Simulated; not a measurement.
# MgNH (triplet): correlated methods under varied settings at scale of all distances = 1.107

What do other methods and options give for MgNH (triplet) at this geometry, and how long do they take?

Method: the settings change from run to run; program: unnamed code, Gaussian basis.

22 further runs of the same task are left out: 8 for a known fault of the program, 10 that didn't finish, 4 set aside as unsound or not needed. Runs told in other sessions of the task aren't counted.

## Step 1: The geometry

The geometry derives from a PBE0/def2-TZVP stationary point (not a proven minimum). All distances are scaled together.

3 atoms, charge 0, spin multiplicity 3.

Atoms are counted from 1 here; the program's logs count them from 0.

Bond lengths: N1–Mg2 2.083 Å, N1–H3 1.119 Å. Angles: Mg2–N1–H3 180.0°.

## Step 2: HF (UHF)/6-31G

The input, in.yaml:

```yaml
crystal:
  periodic: [false, false, false]
  atoms:
    - {symbol: N, position_ang: [0.000000, 0.000000, 0.321288]}
    - {symbol: Mg, position_ang: [0.000000, 0.000000, -1.761754]}
    - {symbol: H, position_ang: [0.000000, 0.000000, 1.440465]}
basis:
  gaussian: {orbitals: 6-31G}
magnetization: {spin_polarized: true, initial_magnetization: 2}
hamiltonian: {xc: hf}
output: {forces: true, orbitals: {seedname: orbitals}}
```

On the command line:

```
dft run in.yaml --threads 1 --pin off --events-out ev --progress --plain --max-ram 2393MiB
```

The log of the run:

```text
Functional definition: HF
  name "HF"
  cite "Fock, Z. Phys. 61, 126 (1930) doi:10.1007/BF01340294"
  parent pbe
  exchange = exact_x
  correlation = 0
296 factors; integrals over basis functions are off by at most 2.7e-4 eV
mean field evaluation 1: about -6924.3326 eV, gradient 1.6e1 eV
mean field evaluation 2: about -6924.3646 eV, gradient 1.6e1 eV
mean field evaluation 4: about -6926.1489 eV, gradient 1.7e0 eV
mean field evaluation 8: about -6926.2362 eV, gradient 2.2e-1 eV
mean field evaluation 16: about -6926.2378 eV, gradient 2.0e-5 eV
mean field evaluation 32: about -6925.5385 eV, gradient 3.4e-1 eV
mean field evaluation 64: about -6926.0657 eV, gradient 3.3e0 eV
mean field evaluation 96: about -6923.2855 eV, gradient 3.9e-1 eV
mean field -6926.23779018 eV, -254.5345440166 hartree, gradient 2.0e-5 eV, S^2 2.009860; 6 other end points of the search recorded, 0 dependent functions left out
the calculation of the forces begins
reference -6926.23779018 eV, -254.5345440166 hartree; 11, 9 occupied and 13, 15 virtual orbitals, 296 factors
Total energy: -6926.23779018 eV, -254.5345440166 hartree
Atom 0 at     0.000000     0.000000     0.321288 Å, force     0.000000    -0.000000     1.682743 eV/Å
Atom 1 at     0.000000     0.000000    -1.761754 Å, force    -0.000000    -0.000000     2.275469 eV/Å
Atom 2 at     0.000000     0.000000     1.440465 Å, force    -0.000000     0.000000    -3.958212 eV/Å
Dipole moment:     0.000000     0.000000    -0.424872 e Å
```

Run time: 0.36 s. Hardware: 1 thread of INTEL XEON PLATINUM 8581C at 2.10GHz, shared host.

From the report: ⟨S²⟩ of the determinant 2.010 (pure triplet: 2.00).

## Step 3: BCCD on ROHF/6-31G

Changes to in.yaml since step 2:

```diff
@@ -8,4 +8,3 @@
   gaussian: {orbitals: 6-31G}
-magnetization: {spin_polarized: true, initial_magnetization: 2}
-hamiltonian: {xc: hf}
-output: {forces: true, orbitals: {seedname: orbitals}}
+magnetization: {spin_polarized: false, initial_magnetization: 2}
+correlation: {method: bccd, electrons: outside_noble_gas}
```

The command is unchanged.

The log of the run, cut to the lines that bear on the results:

```text
Functional definition: HF
  name "HF"
  cite "Fock, Z. Phys. 61, 126 (1930) doi:10.1007/BF01340294"
  parent pbe
[...]
296 factors; integrals over basis functions are off by at most 2.7e-4 eV
[...]
mean field -6926.18562485 eV, -254.5326269762 hartree, gradient 2.1e-6 eV, S^2 2.000000; 5 other end points of the search recorded, 0 dependent functions left out
[...]
determinant -6926.18562485 eV, -254.5326269762 hartree, with singles and doubles -6929.22969143 eV, -254.6444943594 hartree
determinant -6925.38805574 eV, -254.5033168520 hartree, with singles and doubles -6928.39173641 eV, -254.6137000805 hartree
6 core orbitals not correlated: weight in the atoms' cores, before any rotation towards them, 1.000 or more for the frozen orbitals, at most 0.000 for the correlated occupied ones
reference -6926.18562485 eV, -254.5326269762 hartree; 5, 3 occupied and 13, 15 virtual orbitals, 296 factors
second order -2.62333495 eV of doubles, -0.02283997 eV of singles
cycle   1  -3.02116819 eV  change    2.3e-2 eV  update   1.6e-2
[...]
cycle  12  -3.02578808 eV  change   -2.5e-7 eV  update   5.5e-6
Total energy: -6929.21141293 eV, -254.6438226370 hartree
```

It took 0.72 s on 1 thread of INTEL XEON PLATINUM 8581C at 2.10GHz, shared host.

From the report: correlation -3.0258 eV; largest double amplitude 0.05.

## Step 4: HF (ROHF)/cc-pVDZ

Changes to in.yaml since step 3:

```diff
@@ -7,4 +7,6 @@
 basis:
-  gaussian: {orbitals: 6-31G}
+  gaussian: {orbitals: cc-pVDZ}
 magnetization: {spin_polarized: false, initial_magnetization: 2}
-correlation: {method: bccd, electrons: outside_noble_gas}
+hamiltonian: {xc: hf}
+scf: {lower_state_search: off}
+output: {orbitals: {seedname: orbitals}}
```

Same command.

The log of the run:

```text
Functional definition: HF
  name "HF"
  cite "Fock, Z. Phys. 61, 126 (1930) doi:10.1007/BF01340294"
  parent pbe
  exchange = exact_x
  correlation = 0
these checks for a lower state are left out or cut short: stability, starts, cluster_reference, orbital_swaps, neighbouring_geometries, increment
346 factors; integrals over basis functions are off by at most 8.1e-4 eV
mean field evaluation 1: about -6925.2288 eV, gradient 2.1e1 eV
mean field evaluation 2: about -6925.2576 eV, gradient 2.1e1 eV
mean field evaluation 4: about -6926.8893 eV, gradient 3.8e0 eV
mean field evaluation 8: about -6927.0131 eV, gradient 8.2e-1 eV
mean field evaluation 16: about -6927.0356 eV, gradient 1.3e-6 eV
mean field -6927.03558447 eV, -254.5638624158 hartree, gradient 1.3e-6 eV, S^2 2.000000; 0 other end points of the search recorded, 0 dependent functions left out
reference -6927.03558447 eV, -254.5638624158 hartree; 11, 9 occupied and 26, 28 virtual orbitals, 346 factors
Total energy: -6927.03558447 eV, -254.5638624158 hartree
Checks for a lower state left out: stability, starts, cluster_reference, orbital_swaps, neighbouring_geometries, increment
```

Run time: 0.18 s. Hardware: 1 thread of INTEL XEON PLATINUM 8581C at 2.10GHz, shared host.

## Step 5: CASSCF(2,3)/def2-mTZVP

Changes to in.yaml since step 4:

```diff
@@ -7,6 +7,5 @@
 basis:
-  gaussian: {orbitals: cc-pVDZ}
+  gaussian: {orbitals: def2-mTZVP}
 magnetization: {spin_polarized: false, initial_magnetization: 2}
-hamiltonian: {xc: hf}
-scf: {lower_state_search: off}
-output: {orbitals: {seedname: orbitals}}
+hamiltonian: {pseudopotentials: {relativity: none}}
+correlation: {active_space: {window: {electrons: 2, orbitals: 3}}}
```

The command is unchanged.

The log of the run:

```text
Functional definition: HF
  name "HF"
  cite "Fock, Z. Phys. 61, 126 (1930) doi:10.1007/BF01340294"
  parent pbe
  exchange = exact_x
  correlation = 0
336 factors; integrals over basis functions are off by at most 1.3e-3 eV
mean field evaluation 1: about -6925.2314 eV, gradient 2.3e1 eV
mean field evaluation 2: about -6925.2474 eV, gradient 2.3e1 eV
mean field evaluation 4: about -6927.0156 eV, gradient 2.2e0 eV
mean field evaluation 8: about -6927.0571 eV, gradient 9.4e-2 eV
mean field evaluation 16: about -6926.9206 eV, gradient 4.3e0 eV
mean field evaluation 32: about -6927.0572 eV, gradient 9.2e-6 eV
mean field -6927.05716848 eV, -254.5646556136 hartree, gradient 1.6e-6 eV, S^2 2.000000; 5 other end points of the search recorded, 0 dependent functions left out
reference -6927.05716848 eV, -254.5646556136 hartree; 11, 9 occupied and 25, 27 virtual orbitals, 336 factors
state -6927.05716848 eV, -254.5646556136 hartree
Total energy: -6927.05716848 eV, -254.5646556136 hartree
```

Wall time 0.54 s (1 thread of INTEL XEON PLATINUM 8581C at 2.10GHz, shared host).

From the report: 9 determinants; active occupations 1.00, 1.00, 0.00. With so small a space the active step adds no correlation: the energy is the mean field's.

## Step 6: CCSD/6-31G

The input, in.yaml:

```yaml
crystal:
  periodic: [false, false, false]
  atoms:
    - {symbol: N, position_ang: [0.000000, 0.000000, 0.321288]}
    - {symbol: Mg, position_ang: [0.000000, 0.000000, -1.761754]}
    - {symbol: H, position_ang: [0.000000, 0.000000, 1.440465]}
basis:
  gaussian: {orbitals: 6-31G}
magnetization: {spin_polarized: false, initial_magnetization: 2}
hamiltonian: {xc: {name: B3LYP}}
correlation: {method: ccsd, electrons: valence}
scf: {lower_state_search: off}
output: {forces: true}
```

The command is unchanged.

The log of the run, cut to the lines that bear on the results:

```text
Functional definition: B3LYP
  name "B3LYP"
  cite "Stephens, Devlin, Chabalowski & Frisch, J. Phys. Chem. 98, 11623 (1994) doi:10.1021/j100096a001"
  cite "Becke, Phys. Rev. A 38, 3098 (1988) doi:10.1103/PhysRevA.38.3098"
  cite "Lee, Yang & Parr, Phys. Rev. B 37, 785 (1988) doi:10.1103/PhysRevB.37.785"
  cite "Vosko, Wilk & Nusair, Can. J. Phys. 58, 1200 (1980) doi:10.1139/p80-159"
[...]
296 factors; integrals over basis functions are off by at most 2.7e-4 eV
[...]
mean field -6947.33388536 eV, -255.3098112148 hartree, gradient 6.6e-7 eV, S^2 2.000000; 0 other end points of the search recorded, 0 dependent functions left out
2 core orbitals not correlated: weight in the atoms' cores, before any rotation towards them, 1.000 or more for the frozen orbitals, at most 0.000 for the correlated occupied ones
reference -6925.87466142 eV, -254.5211992809 hartree; 9, 7 occupied and 13, 15 virtual orbitals, 296 factors
second order -3.02515572 eV of doubles, -0.24361441 eV of singles
cycle   1  -3.16938002 eV  change    9.5e-2 eV  update   9.2e-2
[...]
cycle  18  -3.39842199 eV  change   -1.9e-7 eV  update   1.9e-7
[...]
Total energy: -6929.27308341 eV, -254.6460889855 hartree
Atom 0 at     0.000000     0.000000     0.321288 Å, force    -0.000000     0.000000     0.956206 eV/Å
Atom 1 at     0.000000     0.000000    -1.761754 Å, force     0.000000     0.000000     2.019855 eV/Å
Atom 2 at     0.000000     0.000000     1.440465 Å, force     0.000000    -0.000000    -2.976061 eV/Å
Dipole moment:     0.000000    -0.000000    -0.283550 e Å
Checks for a lower state left out: starts, cluster_reference, orbital_swaps, neighbouring_geometries, increment
```

It took 1.5 s on 1 thread of INTEL XEON PLATINUM 8581C at 2.10GHz, shared host.

From the report: correlation -3.3984 eV; T1 0.015; largest double amplitude 0.05. The orbitals are Kohn-Sham ones, so correlation energy and T1 don't compare with those on Hartree-Fock orbitals.

## Step 7: MP2 on ROHF/def2-SVPD

The input, in.yaml:

```yaml
crystal:
  periodic: [false, false, false]
  atoms:
    - {symbol: N, position_ang: [0.000000, 0.000000, 0.321288]}
    - {symbol: Mg, position_ang: [0.000000, 0.000000, -1.761754]}
    - {symbol: H, position_ang: [0.000000, 0.000000, 1.440465]}
basis:
  gaussian: {orbitals: def2-SVPD}
magnetization: {spin_polarized: false, initial_magnetization: 2}
correlation: {method: mp2, electrons: valence}
output: {forces: true}
```

The command is unchanged.

The log of the run, cut to the lines that bear on the results:

```text
Functional definition: HF
  name "HF"
  cite "Fock, Z. Phys. 61, 126 (1930) doi:10.1007/BF01340294"
  parent pbe
[...]
430 factors; integrals over basis functions are off by at most 1.2e-3 eV
[...]
mean field -6923.98895564 eV, -254.4519008714 hartree, gradient 1.9e-6 eV, S^2 2.000000; 5 other end points of the search recorded, 0 dependent functions left out
[...]
2 core orbitals not correlated: weight in the atoms' cores, before any rotation towards them, 1.000 or more for the frozen orbitals, at most 0.000 for the correlated occupied ones
reference -6923.98895564 eV, -254.4519008714 hartree; 9, 7 occupied and 38, 40 virtual orbitals, 430 factors
second order -4.76210177 eV of doubles, -0.07401069 eV of singles
[...]
Total energy: -6928.82506809 eV, -254.6296247261 hartree
Atom 0 at     0.000000     0.000000     0.321288 Å, force     0.000000     0.000000     1.645449 eV/Å
Atom 1 at     0.000000     0.000000    -1.761754 Å, force    -0.000000    -0.000000     1.894878 eV/Å
Atom 2 at     0.000000     0.000000     1.440465 Å, force     0.000000    -0.000000    -3.540327 eV/Å
Dipole moment:     0.000000     0.000000    -0.437742 e Å
```

Run time: 1 s. Hardware: 1 thread of INTEL XEON PLATINUM 8581C at 2.10GHz, shared host.

## Step 8: CASCI(4,8)/6-31G

Changes to in.yaml since step 7:

```diff
@@ -7,5 +7,6 @@
 basis:
-  gaussian: {orbitals: def2-SVPD}
+  gaussian: {orbitals: 6-31G}
 magnetization: {spin_polarized: false, initial_magnetization: 2}
-correlation: {method: mp2, electrons: valence}
+correlation: {active_space: {window: {electrons: 4, orbitals: 8}, fixed_orbitals: true, states: [{multiplicity: 3, weights: [1, 1]}]}}
+accuracy: high
 output: {forces: true}
```

The command is unchanged.

The log of the run, cut to the lines that bear on the results:

```text
Functional definition: HF
  name "HF"
  cite "Fock, Z. Phys. 61, 126 (1930) doi:10.1007/BF01340294"
  parent pbe
[...]
527 factors; integrals over basis functions are off by at most 3.6e-9 eV
[...]
mean field -6926.18580665 eV, -254.5326336570 hartree, gradient 1.3e-8 eV, S^2 2.000000; 5 other end points of the search recorded, 0 dependent functions left out
reference -6926.18580665 eV, -254.5326336570 hartree; 11, 9 occupied and 13, 15 virtual orbitals, 527 factors
state -6926.26492332 eV, -254.5355411412 hartree
state -6926.22095069 eV, -254.5339251768 hartree
[...]
Total energy: -6926.24293701 eV, -254.5347331590 hartree
Atom 0 at     0.000000     0.000000     0.321288 Å, force     0.000000     0.000000     1.654979 eV/Å
Atom 1 at     0.000000     0.000000    -1.761754 Å, force     0.000000    -0.000000     2.291532 eV/Å
Atom 2 at     0.000000     0.000000     1.440465 Å, force     0.000000    -0.000000    -3.946510 eV/Å
Dipole moment:     0.000000    -0.000000    -0.369835 e Å
```

Run time: 0.54 s. Hardware: 1 thread of INTEL XEON PLATINUM 8581C at 2.10GHz, shared host.

From the report: 198 determinants; active occupations (of the averaged states) 1.49, 1.49, 1.00, 0.01, 0.01, 0.00, 0.00, 0.00.

## Step 9: NEVPT2(4,5)/6-31G

The input, in.yaml:

```yaml
crystal:
  periodic: [false, false, false]
  atoms:
    - {symbol: N, position_ang: [0.000000, 0.000000, 0.321288]}
    - {symbol: Mg, position_ang: [0.000000, 0.000000, -1.761754]}
    - {symbol: H, position_ang: [0.000000, 0.000000, 1.440465]}
basis:
  gaussian: {orbitals: 6-31G}
magnetization: {spin_polarized: false, initial_magnetization: 2}
correlation: {method: sc_nevpt2, electrons: valence, active_space: {window: {electrons: 4, orbitals: 5}}}
```

The command is unchanged.

The log of the run, cut to the lines that bear on the results:

```text
Functional definition: HF
  name "HF"
  cite "Fock, Z. Phys. 61, 126 (1930) doi:10.1007/BF01340294"
  parent pbe
[...]
296 factors; integrals over basis functions are off by at most 2.7e-4 eV
[...]
mean field -6926.18562485 eV, -254.5326269762 hartree, gradient 2.1e-6 eV, S^2 2.000000; 5 other end points of the search recorded, 0 dependent functions left out
reference -6926.18562485 eV, -254.5326269762 hartree; 11, 9 occupied and 13, 15 virtual orbitals, 296 factors
state -6926.96806067 eV, -254.5613809621 hartree
state -6926.96806067 eV, -254.5613809621 hartree; corrected -6929.01306060 eV, -254.6365333234 hartree
state -6926.85354500 eV, -254.5571725888 hartree
state -6926.85354500 eV, -254.5571725888 hartree; corrected -6928.97637877 eV, -254.6351852907 hartree
state -6926.96806067 eV, -254.5613809621 hartree; corrected -6929.01306060 eV, -254.6365333234 hartree
state -6926.08225450 eV, -254.5288281856 hartree
state -6926.08225450 eV, -254.5288281856 hartree; corrected -6927.94794594 eV, -254.5973910814 hartree
state -6926.96806067 eV, -254.5613809621 hartree; corrected -6929.01306060 eV, -254.6365333234 hartree
Total energy: -6929.01306060 eV, -254.6365333234 hartree
```

Run time: 0.81 s. Hardware: 1 thread of INTEL XEON PLATINUM 8581C at 2.10GHz, shared host.

From the report: 48 determinants; active occupations 1.97, 1.00, 1.00, 0.03, 0.00.

## Step 10: NEVPT4(SD)(8,7)/6-31G*

The input, in.yaml:

```yaml
crystal:
  periodic: [false, false, false]
  atoms:
    - {symbol: N, position_ang: [0.000000, 0.000000, 0.321288]}
    - {symbol: Mg, position_ang: [0.000000, 0.000000, -1.761754]}
    - {symbol: H, position_ang: [0.000000, 0.000000, 1.440465]}
basis:
  gaussian: {orbitals: "6-31G*", fitting: {mean_field: def2-universal-jkfit}}
magnetization: {spin_polarized: false, initial_magnetization: 2}
correlation: {method: fic_nevpt4_sd, electrons: outside_noble_gas, active_space: {window: {electrons: 8, orbitals: 7}}}
```

The command is unchanged.

The log of the run, cut to the lines that bear on the results:

```text
Functional definition: HF
  name "HF"
  cite "Fock, Z. Phys. 61, 126 (1930) doi:10.1007/BF01340294"
  parent pbe
[...]
207 factors; integrals over basis functions are off by at most 2.6e-1 eV
[...]
mean field -6926.47844340 eV, -254.5433878592 hartree, gradient 1.2e-6 eV, S^2 2.000000; 5 other end points of the search recorded, 0 dependent functions left out
reference -6926.47844340 eV, -254.5433878592 hartree; 11, 9 occupied and 25, 27 virtual orbitals, 207 factors
state -6927.82945308 eV, -254.5930365491 hartree
state -6927.82945308 eV, -254.5930365491 hartree; corrected -6931.19067629 eV, -254.7165592240 hartree
state -6927.65746444 eV, -254.5867160833 hartree
state -6927.65746444 eV, -254.5867160833 hartree; corrected -6931.16908303 eV, -254.7157656863 hartree
state -6927.82945308 eV, -254.5930365491 hartree; corrected -6931.19067629 eV, -254.7165592240 hartree
state -6926.40706559 eV, -254.5407647731 hartree
state -6926.40706559 eV, -254.5407647731 hartree; corrected -6930.19226924 eV, -254.6798684415 hartree
state -6927.82945308 eV, -254.5930365491 hartree; corrected -6931.19067629 eV, -254.7165592240 hartree
Total energy: -6931.19067629 eV, -254.7165592240 hartree
```

Wall time 6 s (1 thread of INTEL XEON PLATINUM 8581C at 2.10GHz, shared host).

From the report: 1,225 determinants; active occupations 2.00, 1.97, 1.97, 1.00, 1.00, 0.03, 0.03.

## Step 11: The runs in one table

Where basis and cores are those of an earlier FCI/6-31G run (-6929.3365 eV), and the records show the same count of frozen orbitals and kind of state, the miss against it is given; a blank cell means that this couldn't be shown.

```tsv
level	correlated	functions	energy (eV)	from FCI (meV)	time
HF (UHF)/6-31G		24	-6926.2378	3098.7	0.36 s
BCCD on ROHF/6-31G	outside noble gas	24	-6929.2114	125.1	0.72 s
HF (ROHF)/cc-pVDZ		37	-6927.0356		0.18 s
CASSCF(2,3)/def2-mTZVP		36	-6927.0572		0.54 s
CCSD/6-31G (on B3LYP orbitals)	valence	24	-6929.2731		1.5 s
MP2 on ROHF/def2-SVPD	valence	49	-6928.8251		1 s
CASCI(4,8)/6-31G (mean of several states)		24	-6926.2429		0.54 s
NEVPT2(4,5)/6-31G	valence	24	-6929.0131		0.81 s
NEVPT4(SD)(8,7)/6-31G*	outside noble gas	36	-6931.1907		6 s
```

## Step 12: What came out

| quantity | value |
| --- | --- |
| runs | 9 |
| quickest | HF (ROHF)/cc-pVDZ, 0.18 s |
| slowest | NEVPT4(SD)(8,7)/6-31G*, 6 s |

Total energies in different bases, with other cores or another treatment of relativity can't be set against each other. NEVPT4(SD)(8,7)/6-31G* took 33 times as long as HF (ROHF)/cc-pVDZ; the jobs differ in more than the method. Hartree-Fock, CASSCF and CASCI lack dynamic correlation by design.

Hardware used for the timed runs behind this: one thread of Intel Xeon Platinum 8581C. The machines were shared, and the program was a development build.
